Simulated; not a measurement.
# SiH+ (singlet): correlated methods under varied settings

What do other methods and options give for SiH+ (singlet) at this geometry, and how long do they take?

The runs use an electronic-structure code, Gaussian basis; the settings change from run to run.

15 further runs of the same task are left out: 5 that didn't finish, 10 set aside as unsound or not needed.

**1. What is computed**

The geometry is a PBE0/def2-TZVP stationary point (not a proven minimum) of the parent state, kept for this charge and spin.

2 atoms, charge 1, spin multiplicity 1.

Atoms are counted from 1 here; the program's logs count them from 0.

Bond lengths: Si1–H2 1.532 Å.

**2. HF/def2-SVP**

The input, in.yaml:

```yaml
crystal:
  periodic: [false, false, false]
  atoms:
    - {symbol: Si, position_ang: [0.000000, 0.000000, 0.000000]}
    - {symbol: H, position_ang: [0.000000, 0.000000, 1.531705]}
basis:
  gaussian: {orbitals: def2-SVP}
total_charge: 1
magnetization: {spin_polarized: false}
hamiltonian: {xc: hf}
accuracy: high
output: {orbitals: {seedname: orbitals}}
```

On the command line:

```sh
dft run in.yaml --threads 1 --pin off --events-out ev --progress --plain --max-ram 2393MiB
```

What it wrote:

```text
Functional definition: HF
  name "HF"
  cite "Fock, Z. Phys. 61, 126 (1930) doi:10.1007/BF01340294"
  parent pbe
  exchange = exact_x
  correlation = 0
339 factors; integrals over basis functions are off by at most 3.6e-9 eV
mean field evaluation 1: about -7865.4068 eV, gradient 7.1e0 eV
mean field evaluation 2: about -7865.4075 eV, gradient 7.1e0 eV
mean field evaluation 4: about -7865.6834 eV, gradient 2.9e-1 eV
mean field evaluation 8: about -7865.6840 eV, gradient 1.0e-4 eV
mean field -7865.68404141 eV, -289.0585569697 hartree, gradient 1.1e-8 eV, S^2 0.000000; 0 other end points of the search recorded, 0 dependent functions left out
reference -7865.68404141 eV, -289.0585569697 hartree; 7, 7 occupied and 16, 16 virtual orbitals, 339 factors
Total energy: -7865.68404141 eV, -289.0585569697 hartree
```

It took 0.15 s on 1 thread of Intel Xeon Platinum 8259CL at 2.50GHz, shared host.

**3. CCSDT on RHF/6-31G***

The input, in.yaml:

```yaml
crystal:
  periodic: [false, false, false]
  atoms:
    - {symbol: Si, position_ang: [0.000000, 0.000000, 0.000000]}
    - {symbol: H, position_ang: [0.000000, 0.000000, 1.531705]}
basis:
  gaussian: {orbitals: "6-31G*"}
total_charge: 1
magnetization: {spin_polarized: false}
correlation: {method: ccsdt, electrons: outside_noble_gas}
```

Same command.

What it wrote:

```text
Functional definition: HF
  name "HF"
  cite "Fock, Z. Phys. 61, 126 (1930) doi:10.1007/BF01340294"
  parent pbe
  exchange = exact_x
  correlation = 0
317 factors; integrals over basis functions are off by at most 3.5e-8 eV
mean field evaluation 1: about -7867.5278 eV, gradient 6.9e0 eV
mean field evaluation 2: about -7867.5295 eV, gradient 6.9e0 eV
mean field evaluation 4: about -7867.7885 eV, gradient 3.0e-1 eV
mean field evaluation 8: about -7867.7892 eV, gradient 1.7e-4 eV
mean field evaluation 16: about -7867.7892 eV, gradient 1.1e-6 eV
mean field -7867.78918866 eV, -289.1359197042 hartree, gradient 1.1e-6 eV, S^2 0.000000; 0 other end points of the search recorded, 0 dependent functions left out; unrestricted orbitals would lower it
5 core orbitals not correlated: weight in the atoms' cores, before any rotation towards them, 1.000 or more for the frozen orbitals, at most 0.000 for the correlated occupied ones
reference -7867.78918866 eV, -289.1359197042 hartree; 2, 2 occupied and 14, 14 virtual orbitals, 317 factors
second order -1.35835691 eV of doubles, -0.00000000 eV of singles
cycle   1  -1.73204436 eV  change   -3.7e-1 eV  update   6.2e-2
cycle   2  -1.98681601 eV  change   -2.5e-1 eV  update   3.0e-2
cycle   3  -1.99482981 eV  change   -8.0e-3 eV  update   5.5e-3
cycle   4  -1.99647978 eV  change   -1.6e-3 eV  update   1.2e-3
cycle   5  -1.99560591 eV  change    8.7e-4 eV  update   3.6e-4
cycle   6  -1.99551328 eV  change    9.3e-5 eV  update   1.4e-4
cycle   7  -1.99558757 eV  change   -7.4e-5 eV  update   4.8e-5
cycle   8  -1.99554489 eV  change    4.3e-5 eV  update   1.3e-5
cycle   9  -1.99555140 eV  change   -6.5e-6 eV  update   2.7e-6
cycle  10  -1.99555104 eV  change    3.6e-7 eV  update   6.5e-7
cycle  11  -1.99555090 eV  change    1.3e-7 eV  update   1.8e-7
Total energy: -7869.78473956 eV, -289.2092548473 hartree
```

It took 0.3 s on 1 thread of Intel Xeon Platinum 8259CL at 2.50GHz, shared host.

From the report: correlation -1.9956 eV; T1 0.013; largest double amplitude 0.08.

**4. CCSDT on UHF/6-31G**

in.yaml: that of step 3 with these lines changed.

```diff
@@ -6,5 +6,7 @@
 basis:
-  gaussian: {orbitals: "6-31G*"}
+  gaussian: {orbitals: 6-31G}
 total_charge: 1
-magnetization: {spin_polarized: false}
+magnetization: {spin_polarized: true, initial_magnetization: 0}
 correlation: {method: ccsdt, electrons: outside_noble_gas}
+accuracy: high
+scf: {lower_state_search: light}
```

The command is unchanged.

What it wrote:

```text
Functional definition: HF
  name "HF"
  cite "Fock, Z. Phys. 61, 126 (1930) doi:10.1007/BF01340294"
  parent pbe
  exchange = exact_x
  correlation = 0
286 factors; integrals over basis functions are off by at most 2.8e-9 eV
mean field evaluation 1: about -7867.0449 eV, gradient 4.2e0 eV
mean field evaluation 2: about -7867.0444 eV, gradient 4.2e0 eV
mean field evaluation 4: about -7867.2524 eV, gradient 1.7e-1 eV
mean field evaluation 8: about -7867.2526 eV, gradient 4.9e-5 eV
mean field evaluation 16: about -7867.2537 eV, gradient 2.6e-2 eV
mean field evaluation 32: about -7867.2525 eV, gradient 1.6e-2 eV
mean field evaluation 64: about -7865.1407 eV, gradient 2.3e-2 eV
mean field -7867.25262172 eV, -289.1162012330 hartree, gradient 7.7e-9 eV, S^2 0.000000; 4 other end points of the search recorded, 0 dependent functions left out
determinant -7867.25262172 eV, -289.1162012330 hartree, with singles and doubles -7868.65569240 eV, -289.1677631293 hartree
determinant -7865.13822822 eV, -289.0384987048 hartree, with singles and doubles -7866.28151391 eV, -289.0805136790 hartree
5 core orbitals not correlated: weight in the atoms' cores, before any rotation towards them, 1.000 or more for the frozen orbitals, at most 0.000 for the correlated occupied ones
reference -7867.25262172 eV, -289.1162012330 hartree; 2, 2 occupied and 8, 8 virtual orbitals, 286 factors
second order -0.88629833 eV of doubles, -0.00000000 eV of singles
cycle   1  -1.18910247 eV  change   -3.0e-1 eV  update   6.1e-2
cycle   2  -1.41052595 eV  change   -2.2e-1 eV  update   2.9e-2
cycle   3  -1.40978842 eV  change    7.4e-4 eV  update   3.6e-3
cycle   4  -1.41151616 eV  change   -1.7e-3 eV  update   7.8e-4
cycle   5  -1.41101464 eV  change    5.0e-4 eV  update   2.2e-4
cycle   6  -1.41098283 eV  change    3.2e-5 eV  update   7.8e-5
cycle   7  -1.41100794 eV  change   -2.5e-5 eV  update   2.4e-5
cycle   8  -1.41099255 eV  change    1.5e-5 eV  update   5.6e-6
cycle   9  -1.41099298 eV  change   -4.3e-7 eV  update   1.3e-6
cycle  10  -1.41099344 eV  change   -4.6e-7 eV  update   2.5e-7
cycle  11  -1.41099341 eV  change    3.4e-8 eV  update   5.7e-8
cycle  12  -1.41099339 eV  change    1.2e-8 eV  update   2.1e-8
cycle  13  -1.41099355 eV  change   -1.6e-7 eV  update   5.3e-8
cycle  14  -1.41099365 eV  change   -9.3e-8 eV  update   2.2e-8
cycle  15  -1.41099366 eV  change   -8.0e-9 eV  update   2.8e-9
cycle  16  -1.41099365 eV  change    1.1e-9 eV  update  9.2e-10
cycle  17  -1.41099365 eV  change   1.1e-10 eV  update  2.2e-10
Total energy: -7868.66361538 eV, -289.1680542934 hartree
```

Run time: 0.91 s. Hardware: 1 thread of Intel Xeon Platinum 8259CL at 2.50GHz, shared host.

From the report: ⟨S²⟩ of the determinant 0.000 (pure singlet: 0.00); correlation -1.4110 eV; T1 0.012; largest double amplitude 0.09.

**5. CISD/6-31++G****

The input, in.yaml:

```yaml
crystal:
  periodic: [false, false, false]
  atoms:
    - {symbol: Si, position_ang: [0.000000, 0.000000, 0.000000]}
    - {symbol: H, position_ang: [0.000000, 0.000000, 1.531705]}
basis:
  gaussian: {orbitals: "6-31++G**"}
total_charge: 1
correlation: {active_space: {ras: {orbitals: [2, 0, 22], electrons: 4, max_holes: 2, max_particles: 2}, fixed_orbitals: true}}
```

Launched as before.

What it wrote:

```text
Functional definition: HF
  name "HF"
  cite "Fock, Z. Phys. 61, 126 (1930) doi:10.1007/BF01340294"
  parent pbe
  exchange = exact_x
  correlation = 0
248 factors; integrals over basis functions are off by at most 6.5e-4 eV
mean field evaluation 1: about -7867.5369 eV, gradient 7.6e0 eV
mean field evaluation 2: about -7867.5386 eV, gradient 7.6e0 eV
mean field evaluation 4: about -7867.8481 eV, gradient 3.6e-1 eV
mean field evaluation 8: about -7867.8490 eV, gradient 1.1e-4 eV
mean field -7867.84897652 eV, -289.1381168675 hartree, gradient 2.3e-6 eV, S^2 0.000000; 0 other end points of the search recorded, 0 dependent functions left out
reference -7867.84897652 eV, -289.1381168675 hartree; 7, 7 occupied and 22, 22 virtual orbitals, 248 factors
state -7869.93817014 eV, -289.2148933169 hartree
Total energy: -7869.93817014 eV, -289.2148933169 hartree
```

It took 0.27 s on 1 thread of Intel Xeon Platinum 8259CL at 2.50GHz, shared host.

From the report: 883 determinants.

**6. CISD/cc-pVTZ**

The input, in.yaml:

```yaml
crystal:
  periodic: [false, false, false]
  atoms:
    - {symbol: Si, position_ang: [0.000000, 0.000000, 0.000000]}
    - {symbol: H, position_ang: [0.000000, 0.000000, 1.531705]}
basis:
  gaussian: {orbitals: cc-pVTZ}
total_charge: 1
correlation: {active_space: {ras: {orbitals: [2, 0, 41], electrons: 4, max_holes: 2, max_particles: 2}, fixed_orbitals: true}}
accuracy: high
```

Launched as before.

What it wrote:

```text
Functional definition: HF
  name "HF"
  cite "Fock, Z. Phys. 61, 126 (1930) doi:10.1007/BF01340294"
  parent pbe
  exchange = exact_x
  correlation = 0
627 factors; integrals over basis functions are off by at most 3.9e-9 eV
mean field evaluation 1: about -7868.2270 eV, gradient 7.8e0 eV
mean field evaluation 2: about -7868.2275 eV, gradient 7.8e0 eV
mean field evaluation 4: about -7868.5403 eV, gradient 4.0e-1 eV
mean field evaluation 8: about -7868.5414 eV, gradient 1.5e-4 eV
mean field -7868.54141744 eV, -289.1635636021 hartree, gradient 2.8e-8 eV, S^2 0.000000; 0 other end points of the search recorded, 0 dependent functions left out
reference -7868.54141744 eV, -289.1635636021 hartree; 7, 7 occupied and 41, 41 virtual orbitals, 627 factors
state -7870.98635552 eV, -289.2534134192 hartree
Total energy: -7870.98635552 eV, -289.2534134192 hartree
```

Run time: 1.1 s. Hardware: 1 thread of Intel Xeon Platinum 8259CL at 2.50GHz, shared host.

From the report: 2,553 determinants.

**7. CCSDT on RHF/STO-3G**

The input, in.yaml:

```yaml
crystal:
  periodic: [false, false, false]
  atoms:
    - {symbol: Si, position_ang: [0.000000, 0.000000, 0.000000]}
    - {symbol: H, position_ang: [0.000000, 0.000000, 1.531705]}
basis:
  gaussian: {orbitals: STO-3G}
total_charge: 1
magnetization: {spin_polarized: false}
correlation: {method: ccsdt, electrons: valence}
scf: {lower_state_search: light}
output: {forces: true}
```

Same command.

What it wrote:

```text
Functional definition: HF
  name "HF"
  cite "Fock, Z. Phys. 61, 126 (1930) doi:10.1007/BF01340294"
  parent pbe
  exchange = exact_x
  correlation = 0
144 factors; integrals over basis functions are off by at most 2.5e-8 eV
mean field evaluation 1: about -7779.5198 eV, gradient 8.2e0 eV
mean field evaluation 2: about -7779.5203 eV, gradient 8.1e0 eV
mean field evaluation 4: about -7779.9118 eV, gradient 1.2e-1 eV
mean field evaluation 8: about -7779.9115 eV, gradient 6.8e-6 eV
mean field evaluation 16: about -7779.9115 eV, gradient 3.4e-5 eV
mean field -7779.91149264 eV, -285.9064739413 hartree, gradient 6.8e-6 eV, S^2 0.000000; 1 other end points of the search recorded, 0 dependent functions left out
5 core orbitals not correlated: weight in the atoms' cores, before any rotation towards them, 1.000 or more for the frozen orbitals, at most 0.000 for the correlated occupied ones
reference -7779.91149264 eV, -285.9064739413 hartree; 2, 2 occupied and 3, 3 virtual orbitals, 144 factors
second order -0.78968728 eV of doubles, -0.00000000 eV of singles
cycle   1  -1.09713180 eV  change   -3.1e-1 eV  update   6.0e-2
cycle   2  -1.32920764 eV  change   -2.3e-1 eV  update   2.7e-2
cycle   3  -1.32536828 eV  change    3.8e-3 eV  update   2.0e-3
cycle   4  -1.32633206 eV  change   -9.6e-4 eV  update   4.8e-4
cycle   5  -1.32614659 eV  change    1.9e-4 eV  update   1.2e-4
cycle   6  -1.32611802 eV  change    2.9e-5 eV  update   5.0e-5
cycle   7  -1.32612593 eV  change   -7.9e-6 eV  update   6.3e-6
cycle   8  -1.32611942 eV  change    6.5e-6 eV  update   1.0e-6
cycle   9  -1.32611996 eV  change   -5.3e-7 eV  update   2.3e-7
cycle  10  -1.32612107 eV  change   -1.1e-6 eV  update   1.6e-7
cycle  11  -1.32612103 eV  change    4.5e-8 eV  update   2.2e-8
the calculation of the forces begins
Total energy: -7781.23761367 eV, -285.9552079901 hartree
Atom 0 at     0.000000     0.000000     0.000000 Å, force    -0.000000    -0.000000     0.469253 eV/Å
Atom 1 at     0.000000     0.000000     1.531705 Å, force     0.000000     0.000000    -0.469253 eV/Å
Dipole moment:     0.000000    -0.000000     0.020620 e Å
```

It took 0.21 s on 1 thread of Intel Xeon Platinum 8259CL at 2.50GHz, shared host.

From the report: correlation -1.3261 eV; T1 0.010; largest double amplitude 0.11.

**8. CCSDT(Q) on RHF/6-31++G****

The input, in.yaml:

```yaml
crystal:
  periodic: [false, false, false]
  atoms:
    - {symbol: Si, position_ang: [0.000000, 0.000000, 0.000000]}
    - {symbol: H, position_ang: [0.000000, 0.000000, 1.531705]}
basis:
  gaussian: {orbitals: "6-31++G**"}
total_charge: 1
magnetization: {spin_polarized: false}
correlation: {method: ccsdt_q, electrons: valence, diis_vectors: 12}
output: {forces: true}
```

Same command.

What it wrote:

```text
Functional definition: HF
  name "HF"
  cite "Fock, Z. Phys. 61, 126 (1930) doi:10.1007/BF01340294"
  parent pbe
  exchange = exact_x
  correlation = 0
415 factors; integrals over basis functions are off by at most 1.7e-7 eV
mean field evaluation 1: about -7867.5368 eV, gradient 7.6e0 eV
mean field evaluation 2: about -7867.5385 eV, gradient 7.6e0 eV
mean field evaluation 4: about -7867.8481 eV, gradient 3.6e-1 eV
mean field evaluation 8: about -7867.8490 eV, gradient 1.2e-4 eV
mean field evaluation 16: about -7867.8490 eV, gradient 3.0e-6 eV
mean field -7867.84897618 eV, -289.1381168552 hartree, gradient 3.0e-6 eV, S^2 0.000000; 0 other end points of the search recorded, 0 dependent functions left out; unrestricted orbitals would lower it
5 core orbitals not correlated: weight in the atoms' cores, before any rotation towards them, 1.000 or more for the frozen orbitals, at most 0.000 for the correlated occupied ones
reference -7867.84897618 eV, -289.1381168552 hartree; 2, 2 occupied and 22, 22 virtual orbitals, 415 factors
second order -1.53360091 eV of doubles, -0.00000000 eV of singles
cycle   1  -1.91602679 eV  change   -3.8e-1 eV  update   6.2e-2
cycle   2  -2.17002279 eV  change   -2.5e-1 eV  update   2.9e-2
cycle   3  -2.17592477 eV  change   -5.9e-3 eV  update   5.5e-3
cycle   4  -2.17740105 eV  change   -1.5e-3 eV  update   1.3e-3
cycle   5  -2.17677876 eV  change    6.2e-4 eV  update   4.5e-4
cycle   6  -2.17653667 eV  change    2.4e-4 eV  update   1.7e-4
cycle   7  -2.17664962 eV  change   -1.1e-4 eV  update   6.4e-5
cycle   8  -2.17663127 eV  change    1.8e-5 eV  update   1.6e-5
cycle   9  -2.17662202 eV  change    9.3e-6 eV  update   4.6e-6
cycle  10  -2.17662388 eV  change   -1.9e-6 eV  update   1.1e-6
cycle  11  -2.17662405 eV  change   -1.7e-7 eV  update   3.2e-7
perturbative correction -0.00091496 eV, -0.0000336240 hartree
the calculation of the forces begins
Total energy: -7870.02651519 eV, -289.2181399378 hartree
Atom 0 at     0.000000     0.000000     0.000000 Å, force     0.000000     0.000000     0.495225 eV/Å
Atom 1 at     0.000000     0.000000     1.531705 Å, force     0.000000    -0.000000    -0.495225 eV/Å
Dipole moment:     0.000000    -0.000000     0.021633 e Å
```

Wall time 1.6 s (1 thread of Intel Xeon Platinum 8259CL at 2.50GHz, shared host).

From the report: correlation -2.1775 eV; T1 0.013; largest double amplitude 0.08.

**9. CASCI(2,7)/def2-SVP**

The input, in.yaml:

```yaml
crystal:
  periodic: [false, false, false]
  atoms:
    - {symbol: Si, position_ang: [0.000000, 0.000000, 0.000000]}
    - {symbol: H, position_ang: [0.000000, 0.000000, 1.531705]}
basis:
  gaussian: {orbitals: def2-SVP}
total_charge: 1
correlation: {active_space: {window: {electrons: 2, orbitals: 7}, fixed_orbitals: true}}
scf: {lower_state_search: off}
```

Launched as before.

What it wrote:

```text
Functional definition: HF
  name "HF"
  cite "Fock, Z. Phys. 61, 126 (1930) doi:10.1007/BF01340294"
  parent pbe
  exchange = exact_x
  correlation = 0
these checks for a lower state are left out or cut short: stability, starts, cluster_reference, orbital_swaps, neighbouring_geometries, increment
219 factors; integrals over basis functions are off by at most 1.3e-3 eV
mean field evaluation 1: about -7865.4080 eV, gradient 7.1e0 eV
mean field evaluation 2: about -7865.4080 eV, gradient 7.1e0 eV
mean field evaluation 4: about -7865.6833 eV, gradient 2.9e-1 eV
mean field evaluation 8: about -7865.6840 eV, gradient 2.5e-6 eV
mean field -7865.68403807 eV, -289.0585568470 hartree, gradient 2.6e-6 eV, S^2 0.000000; 0 other end points of the search recorded, 0 dependent functions left out
reference -7865.68403807 eV, -289.0585568470 hartree; 7, 7 occupied and 16, 16 virtual orbitals, 219 factors
state -7866.02854356 eV, -289.0712171903 hartree
WARN: the results are in doubt because the space or a class takes a part of the degenerate orbitals at 8.4573 eV
Total energy: -7866.02854356 eV, -289.0712171903 hartree
In doubt: the space or a class takes a part of the degenerate orbitals at 8.4573 eV
Checks for a lower state left out: stability, starts, cluster_reference, orbital_swaps, neighbouring_geometries, increment
```

Run time: 0.09 s. Hardware: 1 thread of Intel Xeon Platinum 8259CL at 2.50GHz, shared host.

From the report: 21 determinants; active occupations 1.95, 0.02, 0.02, 0.01, 0.00, 0.00, 0.00. Mind the lines of doubt at the end of the log.

**10. CCSDT(Q) on RHF/6-31G***

The input, in.yaml:

```yaml
crystal:
  periodic: [false, false, false]
  atoms:
    - {symbol: Si, position_ang: [0.000000, 0.000000, 0.000000]}
    - {symbol: H, position_ang: [0.000000, 0.000000, 1.531705]}
basis:
  gaussian: {orbitals: "6-31G*"}
total_charge: 1
magnetization: {spin_polarized: false}
correlation: {method: ccsdt_q, electrons: valence, diis_vectors: 4}
scf: {lower_state_search: light}
output: {forces: true}
```

Launched as before.

What it wrote:

```text
Functional definition: HF
  name "HF"
  cite "Fock, Z. Phys. 61, 126 (1930) doi:10.1007/BF01340294"
  parent pbe
  exchange = exact_x
  correlation = 0
317 factors; integrals over basis functions are off by at most 3.5e-8 eV
mean field evaluation 1: about -7867.5278 eV, gradient 6.9e0 eV
mean field evaluation 2: about -7867.5295 eV, gradient 6.9e0 eV
mean field evaluation 4: about -7867.7885 eV, gradient 3.0e-1 eV
mean field evaluation 8: about -7867.7892 eV, gradient 1.7e-4 eV
mean field evaluation 16: about -7867.7892 eV, gradient 1.1e-6 eV
mean field -7867.78918866 eV, -289.1359197042 hartree, gradient 1.1e-6 eV, S^2 0.000000; 0 other end points of the search recorded, 0 dependent functions left out; unrestricted orbitals would lower it
5 core orbitals not correlated: weight in the atoms' cores, before any rotation towards them, 1.000 or more for the frozen orbitals, at most 0.000 for the correlated occupied ones
reference -7867.78918866 eV, -289.1359197042 hartree; 2, 2 occupied and 14, 14 virtual orbitals, 317 factors
second order -1.35835691 eV of doubles, -0.00000000 eV of singles
cycle   1  -1.73204436 eV  change   -3.7e-1 eV  update   6.2e-2
cycle   2  -1.98681601 eV  change   -2.5e-1 eV  update   3.0e-2
cycle   3  -1.99482972 eV  change   -8.0e-3 eV  update   5.5e-3
cycle   4  -1.99647974 eV  change   -1.7e-3 eV  update   1.2e-3
cycle   5  -1.99560589 eV  change    8.7e-4 eV  update   3.6e-4
cycle   6  -1.99557675 eV  change    2.9e-5 eV  update   1.4e-4
cycle   7  -1.99557258 eV  change    4.2e-6 eV  update   5.7e-5
cycle   8  -1.99556718 eV  change    5.4e-6 eV  update   1.4e-5
cycle   9  -1.99555531 eV  change    1.2e-5 eV  update   4.7e-6
cycle  10  -1.99555195 eV  change    3.4e-6 eV  update   1.0e-6
cycle  11  -1.99555107 eV  change    8.8e-7 eV  update   3.6e-7
cycle  12  -1.99555092 eV  change    1.5e-7 eV  update   1.2e-7
perturbative correction -0.00086628 eV, -0.0000318354 hartree
the calculation of the forces begins
Total energy: -7869.78560586 eV, -289.2092866833 hartree
Atom 0 at     0.000000     0.000000     0.000000 Å, force    -0.000000    -0.000000     0.223140 eV/Å
Atom 1 at     0.000000     0.000000     1.531705 Å, force     0.000000    -0.000000    -0.223140 eV/Å
Dipole moment:     0.000000     0.000000     0.042178 e Å
```

Wall time 0.69 s (1 thread of Intel Xeon Platinum 8259CL at 2.50GHz, shared host).

From the report: correlation -1.9964 eV; T1 0.013; largest double amplitude 0.08.

**11. The runs in one table**

 † marks a result that the program doubts.

```csv
level,correlated,functions,energy (eV),time
HF/def2-SVP,,23,-7865.6840,0.15 s
CCSDT on RHF/6-31G*,outside noble gas,21,-7869.7847,0.3 s
CCSDT on UHF/6-31G,outside noble gas,15,-7868.6636,0.91 s
CISD/6-31++G**,outside noble gas,29,-7869.9382,0.27 s
CISD/cc-pVTZ,valence,48,-7870.9864,1.1 s
CCSDT on RHF/STO-3G,valence,10,-7781.2376,0.21 s
CCSDT(Q) on RHF/6-31++G**,valence,29,-7870.0265,1.6 s
"CASCI(2,7)/def2-SVP †",,23,-7866.0285,0.09 s
CCSDT(Q) on RHF/6-31G*,valence,21,-7869.7856,0.69 s
```

**12. Results**

| quantity | value |
| --- | --- |
| runs | 9 |
| quickest | CASCI(2,7)/def2-SVP †, 0.09 s |
| slowest | CCSDT(Q) on RHF/6-31++G**, 1.6 s |

What this shows: Total energies in different bases, with other cores or another treatment of relativity can't be set against each other. CCSDT(Q) on RHF/6-31++G** took 18 times as long as CASCI(2,7)/def2-SVP †; the jobs differ in more than the method.
